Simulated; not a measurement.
Rock-salt CaTe was calculated with PBE+SOC (PAW).

Run with plane-wave cutoff 520 eV, 10×10×10 k mesh, Fermi–Dirac smearing 0.01 eV, PAW data made under PBE.

Computed points:

```tsv
V (Å³/atom)	E − E_lowest (meV/atom)	P (GPa)
30.710	15.15	2.606
31.364	6.50	1.648
32.017	1.58	0.784
32.670	0.00	0.003
33.324	1.45	-0.703
33.977	5.64	-1.340
34.631	12.30	-1.915
```

Task: Estimate the bulk modulus from the pressures at 32.017 and 33.324 Å³/atom, and compare it with a fit to all energies.

Result: B = −V dP/dV. Between V = 32.017 and 33.324 Å³/atom, dP/dV = (-0.703 − (0.784))/(33.324 − 32.017) = -1.14 GPa per Å³/atom; at the midpoint 32.671 Å³/atom this gives B ≈ 37.2 GPa. The third-order Birch–Murnaghan fit gives V0 = 32.673 Å³/atom, B0 = 37.1 GPa, B′ = 4.1, which lies within 1 % of that estimate.

Measured, for comparison: bulk modulus 41.8 GPa (temperature not stated, not corrected to a static lattice; as tabulated in Roshan et al. (2021), arXiv:2110.13857); equilibrium volume per atom 31.98 Å³/atom (room temperature, not corrected to a static lattice; as tabulated in Lucero et al. (2012), arXiv:1111.4515). Computed less measured: bulk modulus -11 % (against room or unstated temperature, where such soft solids are markedly softer), equilibrium volume per atom +2.2 %.
